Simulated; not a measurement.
Task: SnSe in space group Pnma (No. 62; Sn on 4c, Se on 4c) is relaxed with plane-wave PAW r²SCAN+D4. What lattice parameters of the conventional cell result?

Result: a = 11.673 Å, b = 4.123 Å, c = 4.650 Å.

Task: Give the free coordinates with the occupied sites.

Result: In one choice of origin and axes:

| atom | site | symmetry | x | y | z |
|---|---|---|---|---|---|
| Sn | 4c | .m. | 0.1209 | 0.2500 | 0.1229 |
| Se | 4c | .m. | 0.3528 | 0.2500 | 0.0145 |

Task: Is it a metal or does it have a gap at this level?

Result: A gap of 0.98 eV, indirect.

Measured, for comparison: gap (eV) 0.91 [compiled measured gap; temperature not stated; as given in Manish Kothakonda, Aaron D. Kaplan, Eric B. Isaacs et al., ACS Materials Au (2022), arXiv:2208.02841] against 0.98 (no spin–orbit coupling). The calculation is for a static lattice.

The cell was relaxed with r²SCAN+D4 under the symmetry of its start. Spin–orbit coupling is left out wherever it is not named.

Potentials: the later of the program's two PAW sets.
